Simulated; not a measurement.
# CdCo3N (Pm-3m)

All numbers below come from an electronic-structure code, DFT PBEsol, scalar-relativistic, plane waves, PAW.

Cutoff 420 eV; k points 10×10×10 on the computed 5-atom cell (Γ-centred); Gaussian smearing, width 0.10 eV; collinear spin from starting moments 0 1.07 1.07 1.07 0 μB.

The structure is relaxed at this level of theory with its symmetry kept. Whether it is the stable form of this composition wasn't checked.

```yaml
crystal:
  lattice:
    - [3.78379, 0.00000, 0.00000]
    - [0.00000, 3.78379, 0.00000]
    - [0.00000, 0.00000, 3.78379]
  atoms:
    - { symbol: Cd, position: [0.00000, 0.00000, 0.00000] }
    - { symbol: Co, position: [0.00000, 0.50000, 0.50000] }
    - { symbol: Co, position: [0.50000, 0.00000, 0.50000] }
    - { symbol: Co, position: [0.50000, 0.50000, 0.00000] }
    - { symbol: N, position: [0.50000, 0.50000, 0.50000] }
```

```
Space group                                                       : Pm-3m (No. 221)
Volume per atom                                                   : 10.83 Å³
Formation energy from the elements' standard states (uncorrected) : -0.055 eV/atom
Kohn–Sham band gap                                                : none (metal)
Density of states at the Fermi level                              : 4.08 states/eV per cell
Löwdin character within 0.5 eV of the Fermi level                 : Co 3d 89 %
Bulk modulus                                                      : 220 GPa
Its pressure derivative                                           : 4.5
Bader charges (e)                                                 : Cd (1 in the cell) 0.13, Co (3 in the cell) 0.38, N (1 in the cell) -1.26
Total moment                                                      : 3.04 μB per cell
Site moments (μB; atoms counted from 1 over the whole cell)       : Co (atom 2) 0.97, Co (atom 3) 0.97, Co (atom 4) 0.97, N (atom 5) 0.07
```

Only this magnetic start was tried.

Time and hardware: 12 of the runs behind this (inputs of 2 to 5 atoms) needed 1.2 to 98 s of wall time each (median 32 s), on 1 to 4 threads of Arm Neoverse V1 (where recorded). For example: PBEsol single point (7 runs), 27 to 37 s each on one thread; PBEsol cell relaxation, 98 s on one thread. Launch command of the longest: `dft run input.yaml --threads 1 --pin off --max-ram 2560MiB --backend cpu --events-out ev --progress --plain --runs-dir out`. Each time covers all that its run computed. Some hosts were shared, and the program was a development build.
